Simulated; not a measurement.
YCu$_{2}$ in space group Imma (No. 74; Y on 4e, Cu on 8h), the unnamed program at the PBE level (PAW), all energies at zero smearing, with the estimated change up to a 700 eV cutoff added, with one set of potentials and settings (totals compare only within such a set). Cell of 6 atoms (2 Y, 4 Cu): -34199.695 eV.

```json
[
 {"element": "Y", "reference phase": "P6_3/mmc, 2 atoms in the cell", "E (eV/atom)": "-3848.6668"},
 {"element": "Cu", "reference phase": "Fm-3m, 1 atoms in the cell", "E (eV/atom)": "-6625.1757"}
]
```

Formation energy per atom, worked out: (-34199.695 − 2×(-3848.6668) − 4×(-6625.1757))/6 = -0.276 eV/atom (-27 kJ per mol of atoms), at 0 K, without zero-point energy or fitted corrections.

Measured, for comparison: ΔH_f (eV/atom) -0.20 [room temperature; 298 K; as given in Amanda Wang, Ryan Kingsbury, Matthew McDermott et al., Scientific Reports (2021), doi:10.1038/s41598-021-94550-5] against -0.28. The calculation is for a static lattice.

The workflow started from a Materials Project entry (that database holds measured and hypothetical structures alike); the Crystallography Open Database files this formula in space group No. 74, but the cells were not matched. Its standing as an ambient phase is unchecked. The cell was relaxed with PBE under the symmetry of its start; whether a distortion lowers the energy is not shown. No spin polarisation was allowed. The references are the lowest solids computed at this level, not always the standard phases.

Potentials: the later of the program's two PAW sets.
